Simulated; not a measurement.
Chalcopyrite AgGaS₂ was calculated with r²SCAN (PAW).

Run with plane-wave cutoff 560 eV, 8×8×8 k mesh, Fermi–Dirac smearing 0.01 eV, no spin polarisation, scalar-relativistic PAW data made under PBE.

The cell is scaled about its equilibrium volume:

Shape and atoms are relaxed at each volume.

```json
[
 {"V (Å³/atom)": "20.662", "P (GPa)": "3.05", "direct gap at Γ (eV)": "1.704", "c (Å)": "10.195", "a (Å)": "5.694"},
 {"V (Å³/atom)": "21.092", "P (GPa)": "1.43", "direct gap at Γ (eV)": "1.634", "c (Å)": "10.298", "a (Å)": "5.725"},
 {"V (Å³/atom)": "21.523", "P (GPa)": "-0.02", "direct gap at Γ (eV)": "1.568", "c (Å)": "10.389", "a (Å)": "5.757"},
 {"V (Å³/atom)": "21.953", "P (GPa)": "-1.30", "direct gap at Γ (eV)": "1.506", "c (Å)": "10.480", "a (Å)": "5.789"},
 {"V (Å³/atom)": "22.383", "P (GPa)": "-2.45", "direct gap at Γ (eV)": "1.448", "c (Å)": "10.565", "a (Å)": "5.822"}
]
```

A straight line through the gaps at Γ against ln V gives a volume deformation potential dE_g(Γ)/d ln V of -3.2 eV: the gap at Γ widens under compression.

Measured, for comparison: band gap 2.73 eV (temperature not stated, no zero-point or thermal correction, direct or pseudo-direct at Γ; as tabulated in Ghosh et al. (2024), arXiv:2401.16805).

Note: the bulk modulus comes from volumes at which shape and atoms were relaxed.

Spin–orbit coupling is not included.

The program is a first-principles code.
